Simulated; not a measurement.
Rock-salt RbI was calculated with r²SCAN+SOC (PAW).

Numerical settings: plane-wave cutoff 560 eV, 8×8×8 k mesh, Fermi–Dirac smearing 0.01 eV, PAW data made under PBE.

Energies at three volumes about the minimum:

| V (Å³/atom) | E − E_lowest (meV/atom) |
|---|---|
| 49.665 | 0.72 |
| 50.678 | 0.00 |
| 51.692 | 0.67 |

**Question.** Fit a parabola by hand: where is the minimum, what lattice constant follows, and what is the bulk modulus?

**Answer.** Slopes: (0.00 − 0.72)/(50.678 − 49.665) = -0.711 and (0.67 − 0.00)/(51.692 − 50.678) = 0.661 meV/Å³. Curvature E″ = 2 × (0.661 − (-0.711))/(51.692 − 49.665) = 1.354 meV/Å⁶. From the middle of the first interval, the slope vanishes at V0 = 50.1715 − (-0.711)/1.354 = 50.697 Å³/atom. B = V0 E″ = 50.697 × 1.354 meV/Å³ × 0.1602 GPa per meV/Å³ = 11.0 GPa. With 8 atoms in the cube, a = (8 × 50.697)^(1/3) = 7.402 Å. The full Birch–Murnaghan fit to all volumes gives V0 = 50.673 Å³/atom and B0 = 11.0 GPa.

Measured, for comparison: bulk modulus 13.1 GPa (4 K, no zero-point or thermal correction; as tabulated in Doll and Stoll (1998), arXiv:cond-mat/9801031); lattice constant a 7.263 Å (low temperature, no zero-point or thermal correction; as tabulated in Doll and Stoll (1998), arXiv:cond-mat/9801031). Computed less measured: bulk modulus -16 %.
